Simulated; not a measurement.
Enthalpy of formation at 298 K of organics with oxygen, in kcal/mol, species as SMILES. Set-up: spin-orbit terms left out; open shells spin-unrestricted; dispersion terms only where a functional's name holds one; non-relativistic. First-principles rows: single points at B3LYP-D3(BJ) geometries, with unscaled harmonic terms from B3LYP/6-31G* at its own minima, enthalpies of formation by atomisation with measured atoms.

Measured values: Active Thermochemical Tables 1.112 (ions: stationary electron), as tabulated in the package chemicals; G2/97 table in ASE (Curtiss et al.); they hold spin-orbit and core effects, anharmonicity and other conformers. 

The rows were drawn at random among computed neutral closed-shell members with both values; the withheld row is one of them. Species whose geometry shows other bonds than their SMILES are left out. No case is left out for the size of its miss. Left out are saddle points of the reference geometry, anions that the best level run finds unbound, excited spin states, species near biochemistry, cases with under five habitual levels, runs that failed or whose electronic state is in doubt, and table entries that another table contradicts. Sets whose x spans too little for a line are not fitted. A multiple bond counts once.

```tsv
species	bonds (x)	B3LYP/STO-3G	measured	second minus first (y)
CC(C)=O [propan-2-one]	9	-183.9	-51.6	132.3
CC(=O)O	7	-148.5	-103.4	45.1
COC=O [methyl formate]	7	-145.2	-85.5	59.7
C(O)=O	4	-80.3	-90.5	-10.2
CO (CH4O) [methanol]	5	-108.2	-48.0	60.2
C1CO1	7	-102.9	-12.6	90.3
```

**Question.** Fit the last column to a straight line in the number of bonds, and use it to estimate the measured value for CCO, which has 8 bonds and -171.4 kcal/mol at B3LYP/STO-3G.

**Answer.** Means: x 6.500, y 62.900. Sums about the means: Sxx 15.5, Sxy 363.5. Slope b = Sxy/Sxx = 23.45, intercept a = mean y - b·mean x = -89.52; the rows scatter about the line by 21.29 (root mean square). Correction a + b·8 = 98.08 kcal/mol. Prediction for CCO: -73.3 kcal/mol. The measured value is -56.1 kcal/mol, so the fit misses by -17.2 kcal/mol, against -115.3 kcal/mol without it. The fit is meant for species like these alone.
